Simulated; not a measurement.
# NH2O (quartet): inputs that go wrong at distance O1–H3 along a hydrogen transfer = 1.029 Å

2 inputs are run for NH2O (quartet) as typed; the log has to tell whether the result can be used and what must change.

Program: an electronic-structure code, Gaussian basis. Level of theory: the settings change from run to run. These are calculated values, not measurements.

6 further runs of the same task are left out: 6 that didn't finish.

### 1 The geometry

The geometry derives from fragments relaxed apart (PBE0/def2-TZVP) and kept rigid, so it is no stationary point. A hydrogen atom is moved between rigid fragments.

4 atoms, charge 0, spin multiplicity 4.

Atoms are counted from 1 here; the program's logs count them from 0.

Bond lengths: O1–H2 0.960 Å, O1–H3 1.029 Å, H3–N4 1.212 Å. Angles: H2–O1–H3 105.1°, O1–H3–N4 180.0°.

### 2 Input 1

Input file in.yaml:

```yaml
crystal:
  periodic: [false, false, false]
  atoms:
    - {symbol: O, position_ang: [-1.004775, -0.029165, 0.000000]}
    - {symbol: H, position_ang: [-1.254085, 0.897410, 0.000000]}
    - {symbol: H, position_ang: [0.024225, -0.029165, 0.000000]}
    - {symbol: N, position_ang: [1.236225, -0.029165, 0.000000]}
basis:
  gaussian: {orbitals: "6-31G*", fitting: {mean_field: def2-universal-jkfit}}
magnetization: {spin_polarized: false, initial_magnetization: 3}
correlation: {method: sc_nevpt2, electrons: outside_noble_gas, active_space: {window: {electrons: 5, orbitals: 5}, places: [1, 2]}}
scf: {omitted_lower_state_checks: [cluster_reference]}
```

Run with:

```
$ dft run in.yaml --threads 1 --pin off --events-out ev --progress --plain --max-ram 2393MiB
```

Log:

```text
Error: invalid value for `correlation.active_space`: name one of window, places and ras
```

It took 0.03 s on 1 thread of Intel Xeon Platinum 8259CL at 2.50GHz, shared host.

Diagnosis: The run was refused. The active space is defined twice. Fix: keep one definition.

### 3 Input 2

Input file in.yaml:

```yaml
crystal:
  periodic: [false, false, false]
  atoms:
    - {symbol: O, position_ang: [-1.004775, -0.029165, 0.000000]}
    - {symbol: H, position_ang: [-1.254085, 0.897410, 0.000000]}
    - {symbol: H, position_ang: [0.024225, -0.029165, 0.000000]}
    - {symbol: N, position_ang: [1.236225, -0.029165, 0.000000]}
basis:
  gaussian: {orbitals: cc-pVDZ}
magnetization: {spin_polarized: false, initial_magnetization: 9}
correlation: {method: ccsd, electrons: valence, diis_vectors: 4}
output: {forces: true}
```

Same command.

Log, shortened:

```text
Functional definition: HF
  name "HF"
  cite "Fock, Z. Phys. 61, 126 (1930) doi:10.1007/BF01340294"
  parent pbe
[...]
352 factors; integrals over basis functions are off by at most 1.4e-3 eV
[...]
a density is far from that of the atoms, so the factors are made again for it
383 factors; integrals over basis functions are off by at most 1.4e-3 eV
[...]
mean field -3500.65245695 eV, -128.6466049654 hartree, gradient 1.8e-6 eV, S^2 24.750000; 3 other end points of the search recorded, 0 dependent functions left out
[...]
2 core orbitals not correlated: weight in the atoms' cores, before any rotation towards them, 1.000 or more for the frozen orbitals, at most 0.000 for the correlated occupied ones
reference -3500.65245695 eV, -128.6466049654 hartree; 11, 2 occupied and 25, 34 virtual orbitals, 383 factors
second order -4.97209860 eV of doubles, -0.19120613 eV of singles
cycle   1  -5.80094493 eV  change   -6.4e-1 eV  update   5.9e-2
[...]
cycle  16  -6.05946604 eV  change    2.2e-7 eV  update   4.1e-7
[...]
Total energy: -3506.71192299 eV, -128.8692862350 hartree
Atom 0 at    -1.004775    -0.029165     0.000000 Å, force   -20.934442   -20.760428     0.000000 eV/Å
Atom 1 at    -1.254085     0.897410     0.000000 Å, force    -5.440042    20.594239    -0.000000 eV/Å
Atom 2 at     0.024225    -0.029165     0.000000 Å, force    12.433876     0.229942    -0.000000 eV/Å
Atom 3 at     1.236225    -0.029165     0.000000 Å, force    13.940608    -0.063752    -0.000000 eV/Å
Dipole moment:     0.119983    -0.342148     0.000000 e Å
```

It took 4.8 s on 1 thread of Intel Xeon Platinum 8259CL at 2.50GHz, shared host.

What is wrong: The run converged, which proves nothing about the input. Far too many unpaired electrons are asked for. Its energy belongs to the state of multiplicity 10, not to the quartet that was meant. Cure: set initial_magnetization to that of the wanted state.

### 4 How the runs ended

```tsv
input	level	ended	cause	time
1	NEVPT2(5,5)/6-31G*	refused	the active space is defined twice	0.03 s
2	CCSD on ROHF/cc-pVDZ	converged	far too many unpaired electrons are asked for	4.8 s
```

1 refused, 1 converged. The input that converges on a wrong geometry or spin is the dangerous one: no error points at it, so geometry and ⟨S²⟩ have to be checked.
